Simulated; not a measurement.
Chalcopyrite CuGaS₂ was calculated with revPBE (plane waves, PAW).

Settings: plane-wave cutoff 520 eV, 10×10×10 k mesh, Fermi–Dirac smearing 0.01 eV, no spin polarisation, scalar-relativistic PAW data made under PBE.

Response to compression and expansion (c/a stays at 1.979):

Shape and atoms are relaxed at each volume.

```csv
V (Å³/atom),P (GPa),direct gap at Γ (eV)
18.880,3.11,0.799
19.273,1.47,0.698
19.666,0.01,0.603
20.060,-1.28,0.513
20.453,-2.43,0.428
```

A straight line through the gaps at Γ against ln V gives a volume deformation potential dE_g(Γ)/d ln V of -4.6 eV: the gap at Γ widens under compression.

Measured, for comparison: band gap 2.5 eV (temperature not stated, no zero-point or thermal correction, direct or pseudo-direct at Γ; as tabulated in Ghosh et al. (2024), arXiv:2401.16805).

Note: the bulk modulus comes from volumes at which shape and atoms were relaxed.

Spin–orbit coupling is not included.
